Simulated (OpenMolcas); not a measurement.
# SO2 (sulfur dioxide): a chain of runs

Wanted: a single-point energy (singlet SO2, HF/ANO-S-MB), then the energy (singlet SO2, CASSCF(18,12)/ANO-S-VTZP), then a single-point energy (singlet SO2, CASPT2(18,12)/ANO-S-VTZP), then a single-point energy (singlet SO2, CASPT2(18,12)/ANO-S-VTZP) of O2S. 

The results are computed with OpenMolcas 26.06.

**What is known from experiment.**

In its ground state SO$_2$ is a bent molecule with two equivalent, short S–O bonds of multiple-bond character, whose motions are a symmetric stretch $\nu_1$, a bend $\nu_2$ and an antisymmetric stretch $\nu_3$.

For the ground state, FTIR absorption of 1000 µL/L SO$_2$ in SF$_6$ at about atmospheric pressure has its characteristic peak at $1360$ cm$^{-1}$ [2]. The source calls this the symmetrical stretch [2], but the position is that of $\nu_3$; $\nu_1$ lies well below it. The monomer in its stable site in solid argon at 10 K has $\nu_3$ at $1355.0$ cm$^{-1}$ [3], and the small difference may come from the matrix.

Most of the values here are for the excited $\tilde{C}\,^1B_2$ state. Its 0–0 origin, from rotationally resolved UV spectra of earlier work, is $42573.450 \pm 0.004$ cm$^{-1}$ (uncertainties for this state are $2\sigma$) [1]. This origin includes the change in zero-point energy, which puts it roughly 700 cm$^{-1}$ below the difference between the potential minima. The same earlier work gives $\nu_2 = 377.483 \pm 0.004$ cm$^{-1}$, and a Coriolis-deperturbed fit based on earlier data gives $\nu_1 = 960.047 \pm 0.019$ cm$^{-1}$ [1].

IR-UV double resonance fluorescence in a supersonic jet places the $\nu_3$ fundamental at $212.576 \pm 0.006$ cm$^{-1}$ and the deperturbed levels $(0,0,3)$ and $(0,0,5)$ at $890.943 \pm 0.011$ and $1595.795 \pm 0.013$ cm$^{-1}$ [1]. The step from one to three quanta is thus 678 cm$^{-1}$, more than three times the fundamental, so no harmonic ladder describes this mode. Combination levels include $(0,1,1)$ at $582.196 \pm 0.010$ cm$^{-1}$, also deperturbed, and $(1,0,1)$ at $1261.311 \pm 0.007$ cm$^{-1}$ [1].

The effective rotational constants of the $\tilde{C}$ zero-point level, again from earlier work, are $A = 1.15050 \pm 0.00009$, $B = 0.34751 \pm 0.00005$ and $C = 0.26537 \pm 0.00004$ cm$^{-1}$ [1]. With one quantum of $\nu_3$ they become $1.1474 \pm 0.0016$, $0.3444 \pm 0.0005$ and $0.2614 \pm 0.0004$ cm$^{-1}$ [1].

In the absorption band between 190 and 220 nm, trace SO$_2$ in SF$_6$ has a peak at $205.79$ nm, located from the common zero of first-derivative spectra taken with an excimer lamp [4]. It is a single vibronic feature and not a vertical excitation energy.

Double ionisation of an effusive jet by $40.81$ eV photons, followed by electron and ion coincidences, yields O$_2^+$ + S$^+$ with an onset at about $35.3$ eV and peak intensity at about $36.2$ eV [5]. The channel arises from dication states in the region of $^3B_1$, $^1B_1$ and $^1B_2$, and its onset is well above the thermodynamic threshold for ground-state products [5].

Sources

[1] "Observation of b$_2$ symmetry vibrational levels of the SO$_2$ $\tilde{\mbox{C}}$ $^1$B$_2$ state: Vibrational level staggering, Coriolis interactions, and rotation-vibration constants" (2016, arXiv:1604.06817)
[2] "Electrochemical and Infrared Absorption Spectroscopy Detection of SF6 Decomposition Products" (2017, doi:10.3390/s17112627)
[3] "Structure and IR Spectroscopic Properties of HNCO Complexes with SO2 Isolated in Solid Argon" (2021, doi:10.3390/molecules26216441)
[4] "Application of Excimer Lamp in Quantitative Detection of SF6 Decomposition Component SO2" (2021, doi:10.3390/s21248165)
[5] "Abiotic molecular oxygen production -- ionic pathway from sulphur dioxide" (2021, arXiv:2108.12672)

This is context; the session makes no direct comparison.

## (1) Starting point

SO2 has 3 atoms, charge 0, and is taken as a singlet. SMILES: `O=S=O`. Geometry: relaxed at PBE0-D4/def2-TZVP.

Bond lengths: O1–S2 1.431 Å, S2–O3 1.431 Å. Angles: O1–S2–O3 118.9°.

## (2) The energy at HF/ANO-S-MB (run 1)

Input file step1.inp:

```
&GATEWAY
COORD
3
bohr
O     -1.84138693     1.22057410    -0.86834805
S      0.50931899     0.67535032     0.35298194
O      1.33206795    -1.89592443     0.51536611
BASIS
ANO-S-MB
GROUP
NoSym
&SEWARD
&SCF
PRORBITALS
1 1
```

Started as:

```console
$ export MOLCAS_MEM=1860
$ pymolcas step1.inp > step1.log
```

Output, cut to the lines that bear on the results:

```text
--- Start Module: gateway ---
[...]
--- Stop Module: gateway /rc=_RC_ALL_IS_WELL_ ---
--- Start Module: seward ---
[...]
      Basis functions           19
--- Stop Module: seward /rc=_RC_ALL_IS_WELL_ ---
--- Start Module: scf ---
[...]
       Convergence after  10 Iterations
[...]
::    Total SCF energy                               -546.6900800784
[...]
      Total spin, S                                     0.0000000000
[...]
      Total electronic charge=   32.000000
      Total            charge=   -0.000000
[...]
      Dipole Moment (debye):
      Origin of the operator (angstrom)=    0.0673    0.0893    0.0467
                   X=  1.1755E+00               Y=  1.5587E+00               Z=  8.1466E-01           Total=  2.1154E+00
      Quadrupole Moment (debye*angstrom):
[...]
--- Stop Module: scf /rc=_RC_ALL_IS_WELL_ ---
[...]
```

It took 1.8 s on 1 thread of Arm Neoverse V1, shared host; peak memory 0.37 GiB.

## (3) The energy at CASSCF(18,12)/ANO-S-VTZP (RICD fitting) (run 2)

Input file step2.inp:

```
&GATEWAY
  COORD
  3
  bohr
  O     -1.84138693     1.22057410    -0.86834805
  S      0.50931899     0.67535032     0.35298194
  O      1.33206795    -1.89592443     0.51536611
  BASIS=ANO-S-MB
  GROUP=NoSym

&SEWARD

&RASSCF
  FILEORB=$CurrDir/step1.ScfOrb
  SPIN=1
  NACTEL=18 0 0
  INACTIVE=7
  RAS2=12
  ORBLISTING=Nothing
>>> COPY $Project.RunFile RUNFIL1
>>> COPY $Project.RasOrb INPORB

&GATEWAY
  COORD
  3
  bohr
  O     -1.84138693     1.22057410    -0.86834805
  S      0.50931899     0.67535032     0.35298194
  O      1.33206795    -1.89592443     0.51536611
  BASIS=ANO-S-VTZP
  GROUP=NoSym
  RICD

&SEWARD
>>> COPY $Project.RunFile RUNFIL2

&EXPBAS

&RASSCF
  FILEORB=$Project.ExpOrb
  SPIN=1
  NACTEL=18 0 0
  INACTIVE=7
  RAS2=12
  ORBLISTING=Nothing
  ORBAPPEAR=Compact
```

Started as:

```console
$ export MOLCAS_MEM=1860
$ pymolcas step2.inp > step2.log
```

Output, cut to the lines that bear on the results:

```text
--- Start Module: gateway ---
[...]
--- Stop Module: gateway /rc=_RC_ALL_IS_WELL_ ---
[...]
      Basis functions           19
[...]
      Number of active orbitals                 12
[...]
      Spin quantum number                      0.0
[...]
      Active orbitals                           12
[...]
      Number of CSFs                         15730
[...]
      Number of root(s) required                 1
[...]
      Convergence after  5 iterations
[...]
      printout of CI-coefficients larger than  0.05 for root  1
      energy=    -546.879844
      conf/sym  111111111111     Coeff  Weight
             1  222222222000   0.92103 0.84830
             5  222222220200  -0.25596 0.06552
            16  222222u2dud0  -0.09826 0.00966
            21  222222u2udd0  -0.10442 0.01090
            36  222222022020  -0.06683 0.00447
            55  2222222udu0d  -0.07952 0.00632
[...]
      Natural orbitals and occupation numbers for root  1
      sym 1:   1.998604   1.998170   1.996828   1.988348   1.976623   1.989478   1.951389   1.961904   1.814729   0.212994
               0.063068   0.047864
[...]
::    RASSCF root number  1 Total energy:   -546.87984381
[...]
      Basis functions           73
[...]
--- Start Module: expbas ---
[...]
--- Stop Module: expbas /rc=_RC_ALL_IS_WELL_ ---
--- Start Module: rasscf ---
[...]
      Convergence after 12 iterations
[...]
      Natural orbitals and occupation numbers for root  1
      sym 1:   1.999136   1.999077   1.995770   1.987413   1.977280   1.988792   1.969125   1.976411   1.934570   0.092087
               0.045029   0.035309
[...]
::    RASSCF root number  1 Total energy:   -547.40543200
[...]
      Total electronic charge=   32.000000
      Total            charge=   -0.000000
[...]
      Dipole Moment (debye):
      Origin of the operator (angstrom)=    0.0673    0.0893    0.0467
                   X=  8.7949E-01               Y=  1.1662E+00               Z=  6.0953E-01           Total=  1.5827E+00
      Quadrupole Moment (debye*angstrom):
[...]
--- Stop Module: rasscf /rc=_RC_ALL_IS_WELL_ ---
[...]
```

Wall time 27 s (1 thread of Arm Neoverse V1, shared host); peak memory 0.37 GiB.

Run 3 isn't shown in full; the table further down has it.

## (4) The distorted shape: a single-point energy at CASPT2(18,12)/ANO-S-VTZP (RICD fitting, ipea shift 0.25 Eh, pt2 variant SS) (run 4)

Input file step4.input:

```
* O2S CASPT2
&GATEWAY
Coord
3
angstrom
O       -2.840329       1.078680      -1.428960
S        0.269520       0.357380       0.186790
O        0.704900      -1.003280       0.272720
Basis=ANO-S-VTZP
Group=NoSym
RICD
&SEWARD
&RASSCF
FileOrb=$CurrDir/step2.RasOrb
Spin=1
Nactel=18 0 0
Inactive=7
Ras2=12
OrbListing=Nothing
OrbAppear=Compact
&CASPT2
Imaginary=0.2
```

Started as:

```console
$ export MOLCAS_MEM=1860
$ pymolcas step4.input > step4.log
```

Output, cut to the lines that bear on the results:

```text
--- Start Module: gateway ---
[...]
--- Stop Module: gateway /rc=_RC_ALL_IS_WELL_ ---
[...]
      Basis functions           73
[...]
--- Start Module: rasscf ---
[...]
      Number of active orbitals                 12
[...]
      Spin quantum number                      0.0
[...]
      Active orbitals                           12
[...]
      Number of CSFs                         15730
[...]
      Number of root(s) required                 1
[...]
      Convergence after 22 iterations
[...]
      printout of CI-coefficients larger than  0.05 for root  1
      energy=    -547.237291
      conf/sym  111111111111     Coeff  Weight
             1  222222222000   0.37430 0.14010
             2  22222222ud00   0.35612 0.12682
             5  222222220200  -0.36143 0.13063
            13  222222u220d0   0.07350 0.00540
            16  222222u2dud0  -0.38487 0.14812
            21  222222u2udd0   0.30067 0.09040
[...]
      Natural orbitals and occupation numbers for root  1
      sym 1:   1.999213   1.999959   1.998049   1.973101   1.973132   1.971125   1.103995   1.999992   1.036541   0.989846
               0.922501   0.032545
[...]
::    RASSCF root number  1 Total energy:   -547.23729088
[...]
      Total electronic charge=   32.000000
      Total            charge=   -0.000000
[...]
      Dipole Moment (debye):
      Origin of the operator (angstrom)=   -0.3993    0.1975   -0.1958
                   X= -3.4298E-01               Y=  1.1971E+00               Z= -5.3755E-02           Total=  1.2464E+00
      Quadrupole Moment (debye*angstrom):
[...]
--- Stop Module: rasscf /rc=_RC_ALL_IS_WELL_ ---
[...]
--- Start Module: caspt2 ---
[...]
      E2 (Variational):          -0.4245897469
      Total energy:            -547.6618806260
[...]
      Reference weight:           0.88558
[...]
::    CASPT2 Root  1     Total energy:   -547.66188063
[...]
--- Stop Module: caspt2 /rc=_RC_ALL_IS_WELL_ ---
[...]
```

It took 83 s on 1 thread of Arm Neoverse V1, shared host; peak memory 0.1 GiB.

## (5) Overview of the runs

```csv
run,level,integral approximation,active rule,partner,energy (Eh),dipole moment (D) of the reference,wall time
1,HF/ANO-S-MB,none,–,base,-546.690080,2.12,1.8 s
2,"CASSCF(18,12)/ANO-S-VTZP (RICD fitting)",RICD,full valence,base,-547.405432,1.58,27 s
3,"CASPT2(18,12)/ANO-S-VTZP (RICD fitting, ipea shift 0.25 Eh, pt2 variant SS)",RICD,full valence,base,-547.852294,1.58,33 s
4,"CASPT2(18,12)/ANO-S-VTZP (RICD fitting, ipea shift 0.25 Eh, pt2 variant SS)",RICD,full valence,O1–S2 3.58 Å,-547.661881,1.25,83 s
```

## (6) Summary of results

| quantity | value |
| --- | --- |
| distorted shape: total energy | -547.66188 Eh |
| distorted shape: dipole moment (CASSCF density) | 1.25 D |
| energy change with the O1–S2 bond stretched from 1.431 to 3.578 Å | 5.181 eV |

**Reading.** With the O1–S2 bond stretched from 1.431 to 3.578 Å the energy rises by 5.18 eV (500 kJ/mol). The first shape isn't relaxed at this level, so the change isn't measured from a minimum. In run 1 the basis is minimal, so the values are rough. All runs together took 2.4 min, the longest 83 s.
